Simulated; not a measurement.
**AlH4 (doublet): wB97M-V, B2PLYP, RPA-PBE over a scan of the distance Al1–H4 along a hydrogen transfer, cc-pVDZ**

Aim: run AlH4 (doublet) with these functionals over a scan of the distance Al1–H4 along a hydrogen transfer, and hold them against the top wave-function level at the same points.

Program: an electronic-structure code, Gaussian basis. Level of theory: cc-pVDZ, all electrons in the functionals, frozen cores in the correlation of double hybrids and RPA. These are calculated values, not measurements.

The runs, in order: wB97M-V, B2PLYP, RPA-PBE, at 1.475 Å; 1.586 Å; 1.630 Å; 1.674 Å; 1.717 Å; 1.761 Å; 1.805 Å; 1.849 Å; 1.893 Å.

8 further runs of the same task are left out: 8 for a known fault of the program.

### 1 What is computed

The geometry derives from fragments relaxed apart (PBE0/def2-TZVP) and kept rigid, so it is no stationary point. A hydrogen atom is moved between rigid fragments.

5 atoms, charge 0, spin multiplicity 2.

Atoms are counted from 1 here; the program's logs count them from 0.

Bond lengths: Al1–H2 1.586 Å, Al1–H3 1.586 Å, Al1–H4 1.586 Å. Angles: H2–Al1–H3 120.0°, H2–Al1–H4 120.0°, H3–Al1–H4 120.0°.

No dispersion term is added; wB97M-V holds VV10 nonlocal correlation.

The geometry shown and the zero of energy belong to the point 1.586 Å. The yardstick, FCI, and other wave-function levels (R restricted, U unrestricted, valence and pair active spaces) come from earlier runs.

### 2 wB97M-V, 1.475 Å

Input file in.yaml:

```yaml
crystal:
  periodic: [false, false, false]
  atoms:
    - {symbol: Al, position_ang: [-0.082133, 0.000000, 0.000000]}
    - {symbol: H, position_ang: [-0.875057, 1.373384, 0.000000]}
    - {symbol: H, position_ang: [-0.875057, -1.373384, 0.000000]}
    - {symbol: H, position_ang: [1.392867, 0.000000, 0.000000]}
    - {symbol: H, position_ang: [2.555867, 0.000000, 0.000000]}
basis:
  gaussian: {orbitals: cc-pVDZ}
magnetization: {spin_polarized: true, initial_magnetization: 1}
hamiltonian: {xc: {name: wB97M-V}}
output: {orbitals: {seedname: orbitals}}
```

Started as:

```sh
dft run in.yaml --threads 1 --pin off --events-out ev --progress --plain --max-ram 2816MiB --backend cpu
```

The program printed, shortened:

```text
Functional definition: wB97M-V
  name "wB97M-V"
  cite "Mardirossian & Head-Gordon, J. Chem. Phys. 144, 214110 (2016) doi:10.1063/1.4952647"
  cite "Becke, J. Chem. Phys. 107, 8554 (1997) doi:10.1063/1.475007"
  cite "Vydrov & Van Voorhis, J. Chem. Phys. 133, 244103 (2010) doi:10.1063/1.3521275"
  # Of w^i u^j: cxij and so on, Table III.
[...]
  gx(w, u) = 1 - cx + cx01*u + cx10*w
  gss(w, u) = css00 + css04*u^4 + css10*w + css20*w^2 + css43*w^4*u^3
  gos(w, u) = cos00 + cos10*w + (cos20 + cos21*u)*w^2 + (cos60 + cos61*u)*w^6
[...]
      + integral(e_c_pw_mod_opposite_spin*gos(b97_w_opposite, b97_u_opposite)) + vv10(b, c)
354 factors; integrals over basis functions are off by at most 1.1e-3 eV
146 factors; integrals over basis functions are off by at most 1.4e-5 eV
[...]
mean field -6656.83638267 eV, -244.6342248972 hartree, gradient 2.5e-5 eV, S^2 0.753033; 0 other end points of the search recorded, 0 dependent functions left out
reference -6656.83642855 eV, -244.6342265835 hartree; 9, 8 occupied and 29, 30 virtual orbitals, 354 factors
Total energy: -6656.83642855 eV, -244.6342265835 hartree
```

It took 2.8 s on 1 thread of AMD EPYC 7R13, shared host.

From the report: ⟨S²⟩ of the determinant 0.753 (pure doublet: 0.75).

### 3 wB97M-V, 1.586 Å

Input file in.yaml:

```yaml
crystal:
  periodic: [false, false, false]
  atoms:
    - {symbol: Al, position_ang: [-0.085736, 0.000000, 0.000000]}
    - {symbol: H, position_ang: [-0.878659, 1.373384, 0.000000]}
    - {symbol: H, position_ang: [-0.878659, -1.373384, 0.000000]}
    - {symbol: H, position_ang: [1.500112, 0.000000, 0.000000]}
    - {symbol: H, position_ang: [2.552264, 0.000000, 0.000000]}
basis:
  gaussian: {orbitals: cc-pVDZ}
magnetization: {spin_polarized: true, initial_magnetization: 1}
hamiltonian: {xc: {name: wB97M-V}}
output: {orbitals: {seedname: orbitals}}
```

The command is unchanged.

The program printed, shortened:

```text
Functional definition: wB97M-V
  name "wB97M-V"
  cite "Mardirossian & Head-Gordon, J. Chem. Phys. 144, 214110 (2016) doi:10.1063/1.4952647"
  cite "Becke, J. Chem. Phys. 107, 8554 (1997) doi:10.1063/1.475007"
  cite "Vydrov & Van Voorhis, J. Chem. Phys. 133, 244103 (2010) doi:10.1063/1.3521275"
  # Of w^i u^j: cxij and so on, Table III.
[...]
  gx(w, u) = 1 - cx + cx01*u + cx10*w
[...]
352 factors; integrals over basis functions are off by at most 1.0e-3 eV
146 factors; integrals over basis functions are off by at most 1.3e-5 eV
[...]
mean field -6657.07306837 eV, -244.6429229363 hartree, gradient 2.7e-5 eV, S^2 0.754085; 1 other end points of the search recorded, 0 dependent functions left out
reference -6657.07311411 eV, -244.6429246175 hartree; 9, 8 occupied and 29, 30 virtual orbitals, 352 factors
Total energy: -6657.07311411 eV, -244.6429246175 hartree
```

Wall time 4.5 s (1 thread of AMD EPYC 7R13, shared host).

From the report: ⟨S²⟩ of the determinant 0.754 (pure doublet: 0.75).

### 4 wB97M-V, 1.630 Å

Input file in.yaml:

```yaml
crystal:
  periodic: [false, false, false]
  atoms:
    - {symbol: Al, position_ang: [-0.087171, 0.000000, 0.000000]}
    - {symbol: H, position_ang: [-0.880094, 1.373384, 0.000000]}
    - {symbol: H, position_ang: [-0.880094, -1.373384, 0.000000]}
    - {symbol: H, position_ang: [1.542829, 0.000000, 0.000000]}
    - {symbol: H, position_ang: [2.550829, 0.000000, 0.000000]}
basis:
  gaussian: {orbitals: cc-pVDZ}
magnetization: {spin_polarized: true, initial_magnetization: 1}
hamiltonian: {xc: {name: wB97M-V}}
output: {forces: true, orbitals: {seedname: orbitals}}
```

The command is unchanged.

The program printed:

```text
Functional definition: wB97M-V
  name "wB97M-V"
  cite "Mardirossian & Head-Gordon, J. Chem. Phys. 144, 214110 (2016) doi:10.1063/1.4952647"
  cite "Becke, J. Chem. Phys. 107, 8554 (1997) doi:10.1063/1.475007"
  cite "Vydrov & Van Voorhis, J. Chem. Phys. 133, 244103 (2010) doi:10.1063/1.3521275"
  # Of w^i u^j: cxij and so on, Table III.
  parameter omega = 0.3/bohr
  parameter cx = 0.15
  parameter cx01 = 1.007
  parameter cx10 = 0.259
  parameter css00 = 0.443
  parameter css04 = -1.437
  parameter css10 = -4.535
  parameter css20 = -3.390
  parameter css43 = 4.278
  parameter cos00 = 1.000
  parameter cos10 = 1.358
  parameter cos20 = 2.924
  parameter cos21 = -8.812
  parameter cos60 = -1.390
  parameter cos61 = 9.142
  parameter b = 6.0
  parameter c = 0.01
  gx(w, u) = 1 - cx + cx01*u + cx10*w
  gss(w, u) = css00 + css04*u^4 + css10*w + css20*w^2 + css43*w^4*u^3
  gos(w, u) = cos00 + cos10*w + (cos20 + cos21*u)*w^2 + (cos60 + cos61*u)*w^6
  exchange = spin_sum(e_x_unif_sr(omega)*gx(b97_w, b97_u_x)) + cx*exact_x_sr(omega) + exact_x_lr(omega)
  correlation = spin_sum(e_c_pw_mod_same_spin*gss(b97_w, b97_u_same))
      + integral(e_c_pw_mod_opposite_spin*gos(b97_w_opposite, b97_u_opposite)) + vv10(b, c)
352 factors; integrals over basis functions are off by at most 1.0e-3 eV
146 factors; integrals over basis functions are off by at most 1.3e-5 eV
mean field evaluation 1: about -6656.7326 eV, gradient 5.9e0 eV
mean field evaluation 2: about -6657.0804 eV, gradient 1.4e0 eV
mean field evaluation 4: about -6657.1375 eV, gradient 6.0e-1 eV
mean field evaluation 8: about -6657.1491 eV, gradient 1.2e-2 eV
mean field evaluation 16: about -6657.1491 eV, gradient 2.4e-5 eV
mean field -6657.14911563 eV, -244.6457176218 hartree, gradient 2.4e-5 eV, S^2 0.754281; 1 other end points of the search recorded, 0 dependent functions left out
the calculation of the forces begins
reference -6657.14916128 eV, -244.6457192994 hartree; 9, 8 occupied and 29, 30 virtual orbitals, 352 factors
Total energy: -6657.14916128 eV, -244.6457192994 hartree
Atom 0 at    -0.087171     0.000000     0.000000 Å, force    -1.524726     0.000000     0.000000 eV/Å
Atom 1 at    -0.880094     1.373384     0.000000 Å, force    -0.101757     0.100959    -0.000000 eV/Å
Atom 2 at    -0.880094    -1.373384     0.000000 Å, force    -0.101757    -0.100959    -0.000000 eV/Å
Atom 3 at     1.542829     0.000000     0.000000 Å, force     1.666927    -0.000000     0.000000 eV/Å
Atom 4 at     2.550829     0.000000     0.000000 Å, force     0.061313    -0.000000     0.000000 eV/Å
Dipole moment:    -0.054269    -0.000000     0.000000 e Å
```

Wall time 4.8 s (1 thread of AMD EPYC 7R13, shared host).

From the report: ⟨S²⟩ of the determinant 0.754 (pure doublet: 0.75).

From 1.586 Å: -7.3 kJ/mol.

### 5 wB97M-V, 1.674 Å

Input file in.yaml:

```yaml
crystal:
  periodic: [false, false, false]
  atoms:
    - {symbol: Al, position_ang: [-0.088601, 0.000000, 0.000000]}
    - {symbol: H, position_ang: [-0.881524, 1.373384, 0.000000]}
    - {symbol: H, position_ang: [-0.881524, -1.373384, 0.000000]}
    - {symbol: H, position_ang: [1.585399, 0.000000, 0.000000]}
    - {symbol: H, position_ang: [2.549399, 0.000000, 0.000000]}
basis:
  gaussian: {orbitals: cc-pVDZ}
magnetization: {spin_polarized: true, initial_magnetization: 1}
hamiltonian: {xc: {name: wB97M-V}}
output: {orbitals: {seedname: orbitals}}
```

Launched as before.

The program printed, shortened:

```text
Functional definition: wB97M-V
  name "wB97M-V"
  cite "Mardirossian & Head-Gordon, J. Chem. Phys. 144, 214110 (2016) doi:10.1063/1.4952647"
  cite "Becke, J. Chem. Phys. 107, 8554 (1997) doi:10.1063/1.475007"
  cite "Vydrov & Van Voorhis, J. Chem. Phys. 133, 244103 (2010) doi:10.1063/1.3521275"
  # Of w^i u^j: cxij and so on, Table III.
[...]
  gx(w, u) = 1 - cx + cx01*u + cx10*w
[...]
352 factors; integrals over basis functions are off by at most 1.0e-3 eV
146 factors; integrals over basis functions are off by at most 1.3e-5 eV
[...]
mean field -6657.22061922 eV, -244.6483453301 hartree, gradient 2.4e-5 eV, S^2 0.754260; 1 other end points of the search recorded, 0 dependent functions left out
reference -6657.22066475 eV, -244.6483470033 hartree; 9, 8 occupied and 29, 30 virtual orbitals, 352 factors
Total energy: -6657.22066475 eV, -244.6483470033 hartree
```

Wall time 7 s (1 thread of AMD EPYC 7R13, shared host).

From the report: ⟨S²⟩ of the determinant 0.754 (pure doublet: 0.75).

From 1.586 Å: -14.2 kJ/mol.

### 6 wB97M-V, 1.717 Å

Input file in.yaml:

```yaml
crystal:
  periodic: [false, false, false]
  atoms:
    - {symbol: Al, position_ang: [-0.089998, 0.000000, 0.000000]}
    - {symbol: H, position_ang: [-0.882922, 1.373384, 0.000000]}
    - {symbol: H, position_ang: [-0.882922, -1.373384, 0.000000]}
    - {symbol: H, position_ang: [1.627002, 0.000000, 0.000000]}
    - {symbol: H, position_ang: [2.548002, 0.000000, 0.000000]}
basis:
  gaussian: {orbitals: cc-pVDZ}
magnetization: {spin_polarized: true, initial_magnetization: 1}
hamiltonian: {xc: {name: wB97M-V}}
output: {forces: true, orbitals: {seedname: orbitals}}
```

Launched as before.

The program printed:

```text
Functional definition: wB97M-V
  name "wB97M-V"
  cite "Mardirossian & Head-Gordon, J. Chem. Phys. 144, 214110 (2016) doi:10.1063/1.4952647"
  cite "Becke, J. Chem. Phys. 107, 8554 (1997) doi:10.1063/1.475007"
  cite "Vydrov & Van Voorhis, J. Chem. Phys. 133, 244103 (2010) doi:10.1063/1.3521275"
  # Of w^i u^j: cxij and so on, Table III.
  parameter omega = 0.3/bohr
  parameter cx = 0.15
  parameter cx01 = 1.007
  parameter cx10 = 0.259
  parameter css00 = 0.443
  parameter css04 = -1.437
  parameter css10 = -4.535
  parameter css20 = -3.390
  parameter css43 = 4.278
  parameter cos00 = 1.000
  parameter cos10 = 1.358
  parameter cos20 = 2.924
  parameter cos21 = -8.812
  parameter cos60 = -1.390
  parameter cos61 = 9.142
  parameter b = 6.0
  parameter c = 0.01
  gx(w, u) = 1 - cx + cx01*u + cx10*w
  gss(w, u) = css00 + css04*u^4 + css10*w + css20*w^2 + css43*w^4*u^3
  gos(w, u) = cos00 + cos10*w + (cos20 + cos21*u)*w^2 + (cos60 + cos61*u)*w^6
  exchange = spin_sum(e_x_unif_sr(omega)*gx(b97_w, b97_u_x)) + cx*exact_x_sr(omega) + exact_x_lr(omega)
  correlation = spin_sum(e_c_pw_mod_same_spin*gss(b97_w, b97_u_same))
      + integral(e_c_pw_mod_opposite_spin*gos(b97_w_opposite, b97_u_opposite)) + vv10(b, c)
352 factors; integrals over basis functions are off by at most 1.0e-3 eV
146 factors; integrals over basis functions are off by at most 1.3e-5 eV
mean field evaluation 1: about -6656.8905 eV, gradient 5.8e0 eV
mean field evaluation 2: about -6657.2236 eV, gradient 1.3e0 eV
mean field evaluation 4: about -6657.2778 eV, gradient 5.4e-1 eV
mean field evaluation 8: about -6657.2866 eV, gradient 1.2e-2 eV
mean field evaluation 16: about -6657.2866 eV, gradient 2.7e-5 eV
mean field -6657.28657248 eV, -244.6507690678 hartree, gradient 2.7e-5 eV, S^2 0.754025; 1 other end points of the search recorded, 0 dependent functions left out
the calculation of the forces begins
reference -6657.28661789 eV, -244.6507707364 hartree; 9, 8 occupied and 29, 30 virtual orbitals, 352 factors
Total energy: -6657.28661789 eV, -244.6507707364 hartree
Atom 0 at    -0.089998     0.000000     0.000000 Å, force    -1.220503    -0.000000     0.000000 eV/Å
Atom 1 at    -0.882922     1.373384     0.000000 Å, force    -0.153004     0.136582    -0.000000 eV/Å
Atom 2 at    -0.882922    -1.373384     0.000000 Å, force    -0.153004    -0.136582     0.000000 eV/Å
Atom 3 at     1.627002     0.000000     0.000000 Å, force     1.472065    -0.000000     0.000000 eV/Å
Atom 4 at     2.548002     0.000000     0.000000 Å, force     0.054446    -0.000000    -0.000000 eV/Å
Dipole moment:     0.012474    -0.000000     0.000000 e Å
```

Run time: 9 s. Hardware: 1 thread of AMD EPYC 7R13, shared host.

From the report: ⟨S²⟩ of the determinant 0.754 (pure doublet: 0.75).

From 1.586 Å: -20.6 kJ/mol.

### 7 wB97M-V, 1.761 Å

Input file in.yaml:

```yaml
crystal:
  periodic: [false, false, false]
  atoms:
    - {symbol: Al, position_ang: [-0.091428, 0.000000, 0.000000]}
    - {symbol: H, position_ang: [-0.884352, 1.373384, 0.000000]}
    - {symbol: H, position_ang: [-0.884352, -1.373384, 0.000000]}
    - {symbol: H, position_ang: [1.669572, 0.000000, 0.000000]}
    - {symbol: H, position_ang: [2.546572, 0.000000, 0.000000]}
basis:
  gaussian: {orbitals: cc-pVDZ}
magnetization: {spin_polarized: true, initial_magnetization: 1}
hamiltonian: {xc: {name: wB97M-V}}
output: {orbitals: {seedname: orbitals}}
```

Same command.

The program printed, shortened:

```text
Functional definition: wB97M-V
  name "wB97M-V"
  cite "Mardirossian & Head-Gordon, J. Chem. Phys. 144, 214110 (2016) doi:10.1063/1.4952647"
  cite "Becke, J. Chem. Phys. 107, 8554 (1997) doi:10.1063/1.475007"
  cite "Vydrov & Van Voorhis, J. Chem. Phys. 133, 244103 (2010) doi:10.1063/1.3521275"
  # Of w^i u^j: cxij and so on, Table III.
[...]
  gx(w, u) = 1 - cx + cx01*u + cx10*w
[...]
352 factors; integrals over basis functions are off by at most 1.0e-3 eV
146 factors; integrals over basis functions are off by at most 1.6e-5 eV
[...]
mean field -6657.34692236 eV, -244.6529868848 hartree, gradient 3.0e-5 eV, S^2 0.753612; 1 other end points of the search recorded, 0 dependent functions left out
reference -6657.34696763 eV, -244.6529885487 hartree; 9, 8 occupied and 29, 30 virtual orbitals, 352 factors
Total energy: -6657.34696763 eV, -244.6529885487 hartree
```

Wall time 4.1 s (1 thread of AMD EPYC 7R13, shared host).

From the report: ⟨S²⟩ of the determinant 0.754 (pure doublet: 0.75).

From 1.586 Å: -26.4 kJ/mol.

### 8 wB97M-V, 1.805 Å

Input file in.yaml:

```yaml
crystal:
  periodic: [false, false, false]
  atoms:
    - {symbol: Al, position_ang: [-0.092858, 0.000000, 0.000000]}
    - {symbol: H, position_ang: [-0.885782, 1.373384, 0.000000]}
    - {symbol: H, position_ang: [-0.885782, -1.373384, 0.000000]}
    - {symbol: H, position_ang: [1.712142, 0.000000, 0.000000]}
    - {symbol: H, position_ang: [2.545142, 0.000000, 0.000000]}
basis:
  gaussian: {orbitals: cc-pVDZ}
magnetization: {spin_polarized: true, initial_magnetization: 1}
hamiltonian: {xc: {name: wB97M-V}}
output: {forces: true, orbitals: {seedname: orbitals}}
```

Launched as before.

The program printed:

```text
Functional definition: wB97M-V
  name "wB97M-V"
  cite "Mardirossian & Head-Gordon, J. Chem. Phys. 144, 214110 (2016) doi:10.1063/1.4952647"
  cite "Becke, J. Chem. Phys. 107, 8554 (1997) doi:10.1063/1.475007"
  cite "Vydrov & Van Voorhis, J. Chem. Phys. 133, 244103 (2010) doi:10.1063/1.3521275"
  # Of w^i u^j: cxij and so on, Table III.
  parameter omega = 0.3/bohr
  parameter cx = 0.15
  parameter cx01 = 1.007
  parameter cx10 = 0.259
  parameter css00 = 0.443
  parameter css04 = -1.437
  parameter css10 = -4.535
  parameter css20 = -3.390
  parameter css43 = 4.278
  parameter cos00 = 1.000
  parameter cos10 = 1.358
  parameter cos20 = 2.924
  parameter cos21 = -8.812
  parameter cos60 = -1.390
  parameter cos61 = 9.142
  parameter b = 6.0
  parameter c = 0.01
  gx(w, u) = 1 - cx + cx01*u + cx10*w
  gss(w, u) = css00 + css04*u^4 + css10*w + css20*w^2 + css43*w^4*u^3
  gos(w, u) = cos00 + cos10*w + (cos20 + cos21*u)*w^2 + (cos60 + cos61*u)*w^6
  exchange = spin_sum(e_x_unif_sr(omega)*gx(b97_w, b97_u_x)) + cx*exact_x_sr(omega) + exact_x_lr(omega)
  correlation = spin_sum(e_c_pw_mod_same_spin*gss(b97_w, b97_u_same))
      + integral(e_c_pw_mod_opposite_spin*gos(b97_w_opposite, b97_u_opposite)) + vv10(b, c)
352 factors; integrals over basis functions are off by at most 1.0e-3 eV
146 factors; integrals over basis functions are off by at most 1.3e-5 eV
mean field evaluation 1: about -6657.0045 eV, gradient 5.9e0 eV
mean field evaluation 2: about -6657.3321 eV, gradient 1.3e0 eV
mean field evaluation 4: about -6657.3863 eV, gradient 4.9e-1 eV
mean field evaluation 8: about -6657.3932 eV, gradient 1.1e-2 eV
mean field evaluation 16: about -6657.3932 eV, gradient 3.1e-5 eV
mean field -6657.39320036 eV, -244.6546875702 hartree, gradient 3.1e-5 eV, S^2 0.753109; 1 other end points of the search recorded, 0 dependent functions left out
the calculation of the forces begins
reference -6657.39324553 eV, -244.6546892301 hartree; 9, 8 occupied and 29, 30 virtual orbitals, 352 factors
Total energy: -6657.39324553 eV, -244.6546892301 hartree
Atom 0 at    -0.092858     0.000000     0.000000 Å, force    -1.094681    -0.000000    -0.000000 eV/Å
Atom 1 at    -0.885782     1.373384     0.000000 Å, force    -0.207978     0.172431     0.000000 eV/Å
Atom 2 at    -0.885782    -1.373384     0.000000 Å, force    -0.207978    -0.172431     0.000000 eV/Å
Atom 3 at     1.712142     0.000000     0.000000 Å, force     0.817352     0.000000     0.000000 eV/Å
Atom 4 at     2.545142     0.000000     0.000000 Å, force     0.693284     0.000000    -0.000000 eV/Å
Dipole moment:     0.091428    -0.000000     0.000000 e Å
```

Wall time 3.6 s (1 thread of AMD EPYC 7R13, shared host).

From the report: ⟨S²⟩ of the determinant 0.753 (pure doublet: 0.75).

From 1.586 Å: -30.9 kJ/mol.

### 9 wB97M-V, 1.849 Å

Input file in.yaml:

```yaml
crystal:
  periodic: [false, false, false]
  atoms:
    - {symbol: Al, position_ang: [-0.094288, 0.000000, 0.000000]}
    - {symbol: H, position_ang: [-0.887212, 1.373384, 0.000000]}
    - {symbol: H, position_ang: [-0.887212, -1.373384, 0.000000]}
    - {symbol: H, position_ang: [1.754712, 0.000000, 0.000000]}
    - {symbol: H, position_ang: [2.543712, 0.000000, 0.000000]}
basis:
  gaussian: {orbitals: cc-pVDZ}
magnetization: {spin_polarized: true, initial_magnetization: 1}
hamiltonian: {xc: {name: wB97M-V}}
output: {orbitals: {seedname: orbitals}}
```

Same command.

The program printed, shortened:

```text
Functional definition: wB97M-V
  name "wB97M-V"
  cite "Mardirossian & Head-Gordon, J. Chem. Phys. 144, 214110 (2016) doi:10.1063/1.4952647"
  cite "Becke, J. Chem. Phys. 107, 8554 (1997) doi:10.1063/1.475007"
  cite "Vydrov & Van Voorhis, J. Chem. Phys. 133, 244103 (2010) doi:10.1063/1.3521275"
  # Of w^i u^j: cxij and so on, Table III.
[...]
  gx(w, u) = 1 - cx + cx01*u + cx10*w
[...]
352 factors; integrals over basis functions are off by at most 1.0e-3 eV
146 factors; integrals over basis functions are off by at most 1.4e-5 eV
[...]
mean field -6657.41452549 eV, -244.6554712542 hartree, gradient 2.8e-5 eV, S^2 0.752604; 1 other end points of the search recorded, 0 dependent functions left out
reference -6657.41457059 eV, -244.6554729114 hartree; 9, 8 occupied and 29, 30 virtual orbitals, 352 factors
Total energy: -6657.41457059 eV, -244.6554729114 hartree
```

Wall time 2.8 s (1 thread of AMD EPYC 7R13, shared host).

From the report: ⟨S²⟩ of the determinant 0.753 (pure doublet: 0.75).

From 1.586 Å: -32.9 kJ/mol.

(Continued in part 2 of 3.)
